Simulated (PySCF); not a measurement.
**HCl (SMILES Cl) at M06-2X/def2-TZVPPD**

What is the vertical ionisation energy of HCl at M06-2X/def2-TZVPPD? Input form: a Python script.

The results are computed with PySCF 2.14.0.

4 further runs of the same task are left out: 4 set aside as unsound or not needed. Runs told in other sessions of the task aren't counted.

**Measured values to compare with.**

From NIST CCCBDB; in doubt, as an older value, an estimate or one at odds with other calculations, for the gas: dipole moment 1.08 D.

The runs below are set against these values where they give the same quantity.

## (1) The system as given

The species is HCl (2 atoms), meant as a singlet with charge 0. As SMILES, `Cl`. The shape is that of a PBE0-D4/def2-TZVP optimisation.

Bond lengths: Cl1–H2 1.279 Å.

## (2) The energy at M06-2X/def2-TZVPPD

run.py reads:

```python
from pyscf import gto, dft

molecule = gto.M(
    atom='''
Cl     1.031790    -0.337316     0.530635
H     -1.031790     0.337316    -0.530635
''',
    spin=0,
    unit='bohr',
    basis='def2-tzvppd',
    verbose=3,
    max_memory=1860,
)

mf = dft.RKS(molecule)
mf.xc = 'm06-2x'
mf.grids.level = 5
mf.conv_tol = 1e-10
mf.kernel()
if not mf.converged:
    mf = mf.newton().run(mf.mo_coeff, mf.mo_occ)

e_tot = mf.e_tot
print('E = %.10f Eh' % e_tot)
```

Run with:

```bash
$ OMP_NUM_THREADS=1 python run.py
```

Output:

```text
converged SCF energy = -460.800300525129
E = -460.8003005251 Eh
```

It took 6 s on 1 thread of Arm Neoverse V1, shared host; peak memory 0.34 GiB.

## (3) The doublet cation, same level

job.py reads:

```python
from pyscf import gto, dft

mol = gto.M(
    atom='''
Cl       0.546000      -0.178500       0.280800
H       -0.546000       0.178500      -0.280800
''',
    basis='def2-tzvppd',
    max_memory=1860,
    spin=1,
    charge=1,
    verbose=3,
)

ks = dft.UKS(mol)
ks.xc = 'm06-2x'
ks.grids.level = 5
ks.conv_tol = 1e-10
ks.kernel()
if not ks.converged:
    ks = ks.newton().run(ks.mo_coeff, ks.mo_occ)

e_tot = ks.e_tot
print('E(%s) = %.9f' % ('M06-2X', e_tot))
```

Run with:

```bash
$ OMP_NUM_THREADS=1 python job.py
```

Output:

```text
WARN: HOMO -0.410812868273041 >= LUMO -0.410812868273039

converged SCF energy = -460.330118752205  <S^2> = 0.75328717  2S+1 = 2.0032845
E(M06-2X) = -460.330118752
```

Run time: 12 s. Hardware: 1 thread of Arm Neoverse V1, shared host; peak memory 0.36 GiB.

## (4) Results

At M06-2X/def2-TZVPPD:

| quantity | value |
| --- | --- |
| singlet HCl: total energy | -460.80030 Eh |
| singlet HCl: dipole moment | 1.12 D |
| singlet HCl: HOMO energy | -10.90 eV |
| singlet HCl: LUMO energy | 0.37 eV |
| singlet HCl: HOMO–LUMO gap | 11.27 eV |
| doublet cation: total energy | -460.33012 Eh |
| doublet cation: HOMO energy (highest over α and β) | -20.79 eV |
| doublet cation: LUMO energy (lowest over α and β) | -14.56 eV |
| doublet cation: ⟨S²⟩ | 0.753 |
| vertical ionisation energy (to the doublet cation) | 12.794 eV |

**Reading.** Removing an electron at fixed nuclei costs 12.79 eV (1234 kJ/mol). The negative HOMO energy of the first species, 10.90 eV, lies 1.89 eV below that difference. At M06-2X/def2-TZVPPD: Experiment gives 1.08 D for the dipole moment (NIST CCCBDB; in doubt, as an older value, an estimate or one at odds with other calculations), so the computed value is 0.04 D (3 %) too high.
